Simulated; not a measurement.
**[Eu(NH3)6]3+ (EuN6H18 (+3)) (septet): one molecule under many settings**

How do the results and run time of [Eu(NH3)6]3+ (EuN6H18 (+3)) (septet) respond when the settings are drawn wide?

Program: an electronic-structure code, Gaussian basis. Level of theory: the settings change from run to run. These are calculated values, not measurements.

2 further runs of the same task are left out: 2 that didn't finish.

### 1 The geometry

An earlier PBE-D4/def2-SVP relaxation fixed the geometry. Eu takes a core potential in def2 sets; no spin-orbit term is included.

25 atoms, charge 3, spin multiplicity 7.

Atoms are counted from 1 here; the program's logs count them from 0.

Bond lengths: Eu1–N2 2.602 Å, Eu1–N6 2.602 Å, Eu1–N10 2.602 Å, Eu1–N14 2.602 Å, Eu1–N18 2.602 Å, Eu1–N22 2.602 Å, N2–H3 1.037 Å, N2–H4 1.038 Å, N2–H5 1.038 Å, N6–H7 1.037 Å, N6–H8 1.038 Å, N6–H9 1.038 Å, N10–H11 1.038 Å, N10–H12 1.038 Å, N10–H13 1.037 Å, N14–H15 1.037 Å, N14–H16 1.037 Å, N14–H17 1.038 Å and more. Angles: N2–Eu1–N6 179.7°, N2–Eu1–N10 84.8°, N2–Eu1–N14 95.6°, N2–Eu1–N18 84.5°, N2–Eu1–N22 95.1°, N6–Eu1–N10 95.5°, N6–Eu1–N14 84.0°, N6–Eu1–N18 95.4°, N6–Eu1–N22 84.9°, N10–Eu1–N14 179.5°, N10–Eu1–N18 95.1°, N10–Eu1–N22 84.6°, N14–Eu1–N18 85.0°, N14–Eu1–N22 95.3°, N18–Eu1–N22 179.6°, Eu1–N2–H3 115.9°, Eu1–N2–H4 113.9°, Eu1–N2–H5 114.6° and more.

### 2 revPBE0/def2-TZVP

This run has atoms shaken by 0.08 Å, D4 dispersion, the search for lower states set to off.

in.yaml reads:

```yaml
crystal:
  periodic: [false, false, false]
  atoms:
    - {symbol: Eu, position_ang: [-0.084563, 0.069318, -0.052023]}
    - {symbol: N, position_ang: [0.187182, 0.154414, 2.499436]}
    - {symbol: H, position_ang: [1.009415, 0.653081, 2.989238]}
    - {symbol: H, position_ang: [0.102563, -0.730974, 3.062644]}
    - {symbol: H, position_ang: [-0.624890, 0.674033, 2.946732]}
    - {symbol: N, position_ang: [-0.130309, -0.091365, -2.651876]}
    - {symbol: H, position_ang: [-0.987189, -0.480137, -2.955561]}
    - {symbol: H, position_ang: [0.440861, -0.549379, -3.055615]}
    - {symbol: H, position_ang: [-0.212969, 0.744303, -3.024179]}
    - {symbol: N, position_ang: [2.637982, -0.038047, 0.058354]}
    - {symbol: H, position_ang: [2.863385, 0.705155, 0.195552]}
    - {symbol: H, position_ang: [3.022583, -0.544730, -0.721616]}
    - {symbol: H, position_ang: [3.043674, -0.535520, 0.750227]}
    - {symbol: N, position_ang: [-2.587846, 0.099479, -0.038431]}
    - {symbol: H, position_ang: [-2.923356, 0.784664, -1.139455]}
    - {symbol: H, position_ang: [-3.013884, 0.447439, 0.827585]}
    - {symbol: H, position_ang: [-3.070940, -0.633398, -0.272855]}
    - {symbol: N, position_ang: [-0.013065, 2.792484, 0.138827]}
    - {symbol: H, position_ang: [0.131099, 2.939521, 1.112483]}
    - {symbol: H, position_ang: [-1.006149, 3.028434, 0.118309]}
    - {symbol: H, position_ang: [0.494109, 2.985990, -0.600813]}
    - {symbol: N, position_ang: [0.252677, -2.583903, -0.095258]}
    - {symbol: H, position_ang: [-0.051711, -2.957013, -1.051404]}
    - {symbol: H, position_ang: [-0.649133, -3.062737, 0.499091]}
    - {symbol: H, position_ang: [1.025187, -3.035889, 0.080618]}
basis:
  gaussian: {orbitals: def2-TZVP}
total_charge: 3
magnetization: {spin_polarized: true, initial_magnetization: 6}
hamiltonian: {xc: {name: revPBE0}, dispersion: d4}
scf: {lower_state_search: off}
output: {forces: true}
```

Command:

```
dft run in.yaml --threads 4 --pin off --events-out ev --progress --plain --max-ram 6963MiB
```

The log of the run, shortened:

```text
Functional definition: revPBE0
  name "revPBE0"
  cite "Zhang & Yang, Phys. Rev. Lett. 80, 890 (1998) doi:10.1103/PhysRevLett.80.890"
  cite "Adamo & Barone, J. Chem. Phys. 110, 6158 (1999) doi:10.1063/1.478522"
  cite "Perdew, Burke & Ernzerhof, Phys. Rev. Lett. 77, 3865 (1996) doi:10.1103/PhysRevLett.77.3865"
[...]
basis functions trapped inside cores are left out: 1
2694 factors; their error is unknown
[...]
mean field -28535.42661515 eV, -1048.6575860999 hartree, gradient 1.7e-6 eV, S^2 12.065995; 0 other end points of the search recorded, 0 dependent functions left out
[...]
reference -28535.42667032 eV, -1048.6575881275 hartree; 49, 43 occupied and 337, 343 virtual orbitals, 2694 factors
Total energy: -28536.20985998 eV, -1048.6863698163 hartree
Atom 0 at    -0.084563     0.069318    -0.052023 Å, force     1.111046    -0.570236     0.356623 eV/Å
Atom 1 at     0.187182     0.154414     2.499436 Å, force    -0.230629     0.859374     2.425365 eV/Å
Atom 2 at     1.009415     0.653081     2.989238 Å, force    -1.287655    -0.998065    -1.080032 eV/Å
Atom 3 at     0.102563    -0.730974     3.062644 Å, force     0.406522     0.631115    -0.815683 eV/Å
Atom 4 at    -0.624890     0.674033     2.946732 Å, force     0.962091    -0.451348    -0.698402 eV/Å
Atom 5 at    -0.130309    -0.091365    -2.651876 Å, force    -9.195986     3.058609     9.639185 eV/Å
[...]
Atom 10 at     2.863385     0.705155     0.195552 Å, force     6.686075    20.441894     2.462601 eV/Å
Atom 11 at     3.022583    -0.544730    -0.721616 Å, force     0.299434     0.848454    -0.929063 eV/Å
Atom 12 at     3.043674    -0.535520     0.750227 Å, force     1.203767    -2.306545     3.488086 eV/Å
Atom 13 at    -2.587846     0.099479    -0.038431 Å, force     2.888633     7.342262    -2.680156 eV/Å
Atom 14 at    -2.923356     0.784664    -1.139455 Å, force     0.880132    -1.949527     4.762284 eV/Å
Atom 15 at    -3.013884     0.447439     0.827585 Å, force    -0.346646     0.596261    -0.687317 eV/Å
Atom 16 at    -3.070940    -0.633398    -0.272855 Å, force    -3.538979    -5.912289    -1.443343 eV/Å
Atom 17 at    -0.013065     2.792484     0.138827 Å, force    -5.689797    -4.218566     4.487165 eV/Å
Atom 18 at     0.131099     2.939521     1.112483 Å, force     1.885979     0.898121     0.337088 eV/Å
Atom 19 at    -1.006149     3.028434     0.118309 Å, force     0.320023     0.481937    -1.139795 eV/Å
Atom 20 at     0.494109     2.985990    -0.600813 Å, force     3.454539     2.519108    -3.773030 eV/Å
Atom 21 at     0.252677    -2.583903    -0.095258 Å, force   -10.003337     1.784333    -1.574792 eV/Å
Atom 22 at    -0.051711    -2.957013    -1.051404 Å, force     0.767896     0.671746     1.330811 eV/Å
Atom 23 at    -0.649133    -3.062737     0.499091 Å, force     3.621202     1.404184    -1.573485 eV/Å
Atom 24 at     1.025187    -3.035889     0.080618 Å, force     5.349395    -3.321587     1.774449 eV/Å
Dipole moment:    -0.387558    -0.118233     0.027857 e Å
Checks for a lower state left out: stability, starts, cluster_reference, orbital_swaps, neighbouring_geometries, increment
```

It took 57 s on 4 threads of Arm Neoverse V1, shared host; peak memory 1.6 GiB.

Largest force 21.648 eV/Å, ⟨S²⟩ 12.066.

### 3 PBEsol/def2-mTZVP

Options: D3(BJ) dispersion, relativity set to none.

in.yaml reads:

```yaml
crystal:
  periodic: [false, false, false]
  atoms:
    - {symbol: Eu, position_ang: [0.000825, 0.000218, 0.000659]}
    - {symbol: N, position_ang: [0.115508, 0.133835, 2.596440]}
    - {symbol: H, position_ang: [0.952348, 0.604463, 2.988493]}
    - {symbol: H, position_ang: [0.112500, -0.791873, 3.066297]}
    - {symbol: H, position_ang: [-0.677471, 0.635591, 3.039302]}
    - {symbol: N, position_ang: [-0.128492, -0.130649, -2.594600]}
    - {symbol: H, position_ang: [-0.945861, -0.637289, -2.981592]}
    - {symbol: H, position_ang: [0.682837, -0.594186, -3.045730]}
    - {symbol: H, position_ang: [-0.170854, 0.795005, -3.061867]}
    - {symbol: N, position_ang: [2.595541, -0.141042, 0.128626]}
    - {symbol: H, position_ang: [3.065066, 0.784098, 0.173600]}
    - {symbol: H, position_ang: [3.042820, -0.603165, -0.685677]}
    - {symbol: H, position_ang: [2.982782, -0.652388, 0.943946]}
    - {symbol: N, position_ang: [-2.593240, 0.137665, -0.148091]}
    - {symbol: H, position_ang: [-2.973217, 0.724291, -0.913827]}
    - {symbol: H, position_ang: [-3.053566, 0.514736, 0.701718]}
    - {symbol: H, position_ang: [-3.056618, -0.780110, -0.289404]}
    - {symbol: N, position_ang: [-0.097688, 2.597860, 0.122255]}
    - {symbol: H, position_ang: [0.204747, 3.008052, 1.024910]}
    - {symbol: H, position_ang: [-1.033855, 3.015447, -0.033724]}
    - {symbol: H, position_ang: [0.502398, 3.074944, -0.577148]}
    - {symbol: N, position_ang: [0.108564, -2.597534, -0.104423]}
    - {symbol: H, position_ang: [-0.090059, -3.012304, -1.033167]}
    - {symbol: H, position_ang: [-0.566095, -3.071722, 0.525096]}
    - {symbol: H, position_ang: [1.021090, -3.013924, 0.157937]}
basis:
  gaussian: {orbitals: def2-mTZVP}
total_charge: 3
magnetization: {spin_polarized: true, initial_magnetization: 6}
hamiltonian: {xc: {name: PBEsol}, dispersion: d3bj, pseudopotentials: {relativity: none}}
scf: {omitted_lower_state_checks: [starts]}
output: {forces: true}
```

Launched as before.

The log of the run, shortened:

```text
Functional definition: PBEsol
  name "PBEsol"
  cite "Perdew et al., Phys. Rev. Lett. 100, 136406 (2008) doi:10.1103/PhysRevLett.100.136406"
  cite "Perdew, Burke & Ernzerhof, Phys. Rev. Lett. 77, 3865 (1996) doi:10.1103/PhysRevLett.77.3865"
  parent pbesol
[...]
basis functions trapped inside cores are left out: 1
2316 factors; their error is unknown
[...]
mean field -28486.52550607 eV, -1046.8605034877 hartree, gradient 9.6e-6 eV, S^2 12.252963; 0 other end points of the search recorded, 0 dependent functions left out
[...]
reference -28486.52556858 eV, -1046.8605057847 hartree; 49, 43 occupied and 187, 193 virtual orbitals, 2316 factors
Total energy: -28486.78523620 eV, -1046.8700483939 hartree
Atom 0 at     0.000825     0.000218     0.000659 Å, force    -0.000575    -0.000666    -0.001048 eV/Å
[...]
Atom 16 at    -3.056618    -0.780110    -0.289404 Å, force     0.061597     0.092355     0.014335 eV/Å
Atom 17 at    -0.097688     2.597860     0.122255 Å, force    -0.023054     0.069040     0.008876 eV/Å
Atom 18 at     0.204747     3.008052     1.024910 Å, force    -0.024977    -0.052585    -0.085541 eV/Å
Atom 19 at    -1.033855     3.015447    -0.033724 Å, force     0.098427    -0.061108     0.017265 eV/Å
Atom 20 at     0.502398     3.074944    -0.577148 Å, force    -0.049896    -0.055588     0.060901 eV/Å
Atom 21 at     0.108564    -2.597534    -0.104423 Å, force     0.028246    -0.062998    -0.007517 eV/Å
Atom 22 at    -0.090059    -3.012304    -1.033167 Å, force     0.013715     0.051453     0.080180 eV/Å
Atom 23 at    -0.566095    -3.071722     0.525096 Å, force     0.047335     0.051160    -0.049194 eV/Å
Atom 24 at     1.021090    -3.013924     0.157937 Å, force    -0.089846     0.060787    -0.024619 eV/Å
Dipole moment:    -0.000983     0.000166    -0.000746 e Å
Checks for a lower state left out: starts
```

Run time: 16 s. Hardware: 4 threads of Arm Neoverse V1, shared host.

Largest force 0.136 eV/Å, ⟨S²⟩ 12.253. The spin excess of 0.25 shows a contaminated determinant.

### 4 HF/def2-TZVP

Changes to in.yaml since step 3:

```diff
@@ -29,7 +29,6 @@
 basis:
-  gaussian: {orbitals: def2-mTZVP}
+  gaussian: {orbitals: def2-TZVP}
 total_charge: 3
 magnetization: {spin_polarized: true, initial_magnetization: 6}
-hamiltonian: {xc: {name: PBEsol}, dispersion: d3bj, pseudopotentials: {relativity: none}}
+hamiltonian: {xc: {name: HF}}
 scf: {omitted_lower_state_checks: [starts]}
-output: {forces: true}
```

Launched as before.

The log of the run:

```text
Functional definition: HF
  name "HF"
  cite "Fock, Z. Phys. 61, 126 (1930) doi:10.1007/BF01340294"
  parent pbe
  exchange = exact_x
  correlation = 0
these checks for a lower state are left out or cut short: starts
basis functions trapped inside cores are left out: 1
2958 factors; their error is unknown
mean field evaluation 1: about -28411.2409 eV, gradient 8.0e1 eV
mean field evaluation 2: about -28428.0179 eV, gradient 4.9e1 eV
mean field evaluation 4: about -28435.1774 eV, gradient 3.8e0 eV
mean field evaluation 8: about -28435.2090 eV, gradient 1.9e-1 eV
mean field evaluation 16: about -28435.2107 eV, gradient 1.5e-1 eV
mean field evaluation 32: about -28435.7307 eV, gradient 5.1e-3 eV
mean field -28435.73301017 eV, -1044.9939136918 hartree, gradient 5.4e-6 eV, S^2 12.008419; 0 other end points of the search recorded, 0 dependent functions left out
reference -28435.73301017 eV, -1044.9939136918 hartree; 49, 43 occupied and 337, 343 virtual orbitals, 2958 factors
Total energy: -28435.73301017 eV, -1044.9939136918 hartree
Checks for a lower state left out: starts
```

Run time: 3.7 min. Hardware: 4 threads of Arm Neoverse V1, shared host; peak memory 3.8 GiB.

⟨S²⟩ 12.008.

### 5 All runs side by side

```
            level  charge  multiplicity  geometry  functions  energy (eV)     time
revPBE0/def2-TZVP       3             7    shaken        386   -28536.210     57 s
PBEsol/def2-mTZVP       3             7   relaxed        236   -28486.785     16 s
     HF/def2-TZVP       3             7   relaxed        386   -28435.733  3.7 min
```

### 6 Summary of results

| quantity | value |
| --- | --- |
| runs | 3 |
| quickest | PBEsol/def2-mTZVP, 16 s |
| slowest | HF/def2-TZVP, 3.7 min |
| spread of total energies, same state and geometry | 51.1 eV |

What this shows: HF/def2-TZVP took 14 times as long as PBEsol/def2-mTZVP. The jobs differ in tasks and options as well as level. The totals spread over 51 eV; they can't be compared across methods or bases. At the PBE-D4/def2-SVP geometry and in the same state, runs without warnings or point charges leave forces up to 0.14 eV/Å (PBEsol/def2-mTZVP), against 21.6 eV/Å where the atoms were moved.
